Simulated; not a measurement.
With LDA in a plane-wave PAW code, TaRh₃ in the Cu3Au type structure (Pm-3m) relaxes to a = 3.820 Å. Rh has 12 nearest neighbours from 2.70 Å (cuboctahedral). Its formation energy from the elements is -0.63 eV/atom, with no fitted shifts.

Electronic character: metallic (no gap).

An equation-of-state fit gives a bulk modulus of 311 GPa. The relaxed-ion elastic constants in GPa are C11 = 487, C12 = 223, C44 = 218. The elastic constants imply a Debye temperature near 481 K. The highest mode at Γ lies at 233 cm^-1.

Measured, for comparison: ΔH_f (eV/atom) -0.15 [room temperature; 298 K; as given in Amanda Wang, Ryan Kingsbury, Matthew McDermott et al., Scientific Reports (2021), doi:10.1038/s41598-021-94550-5] against -0.63. The calculation is for a static lattice.

The workflow started from a Materials Project entry (that database holds measured and hypothetical structures alike); the Crystallography Open Database files this formula in space group No. 221, but the cells were not matched. Whether it is the stable phase at ambient conditions was not checked. The LDA relaxation kept the symmetry of its start; of distortions, only those at the zone centre were tested. No spin polarisation was allowed. As this level gives no gap, shear constants depend on the k-mesh and smearing (Fermi–Dirac, 0.1 eV here). As this level gives no gap, phonon frequencies hold no LO–TO term and depend on the k-mesh and smearing (Fermi–Dirac, 0.1 eV here). The references are the lowest solids computed at this level, not always the standard phases. Scalar-relativistic: spin–orbit coupling is off unless named, which matters more the heavier the elements.

Potentials: the later of the program's two PAW sets.
